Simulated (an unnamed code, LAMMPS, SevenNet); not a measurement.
# Ladder of methods for the elastic constant C11 of hcp Zn

Reference value: 177 GPa (measured, 0 K, extrapolated to 0 K; zero-point effects included; as tabulated in Galib et al. (2023), arXiv:2209.08184).

| level (code) | value (GPa) | cell (Å³/atom) |
|---|---|---|
| Lennard-Jones jacobson2022 (LAMMPS) | 207 | 14.86 |
| SevenNet-l3i5 (SevenNet) | 122 | 15.48 |
| LDA (unnamed code) | (withheld) | 13.62 |
| PBE (unnamed code) | 177 | 15.24 |
| PBEsol (unnamed code) | 215 | 14.22 |
| r²SCAN (unnamed code) | (withheld) | 14.47 |

Task: Complete the blanks.

Result: 
- LDA (unnamed code), value (GPa): 242
- r²SCAN (unnamed code), value (GPa): 222

Differences against the reference: Lennard-Jones jacobson2022 +16.9 %, SevenNet-l3i5 -31 %, LDA +37 %, PBE 0.0 %, PBEsol +21 %, r²SCAN +25 %.

Leaving aside Lennard-Jones jacobson2022, which can be fitted to such values or carry a doubt: Closest of these to the reference: PBE (0.0 %). LDA (+37 %) lies farthest from it. Of these only PBE lands within 10 %.

The measured value isn't corrected to a static lattice, so vibrations enter the comparison.  Each level is taken at its own relaxed cell. Cutoffs differ between the levels. The unnamed code's density-functional and Hartree–Fock values are scalar-relativistic unless marked +SOC, with PAW data made under PBE.

Empirical potentials (Lennard-Jones jacobson2022) are fitted to chosen data, which need not cover the solid at hand: agreement can be built in, and what lay outside the fit can be far off. Machine-learned potentials (SevenNet-l3i5) are trained on DFT data, which may include these solids.

Differences are worked out from the printed values.
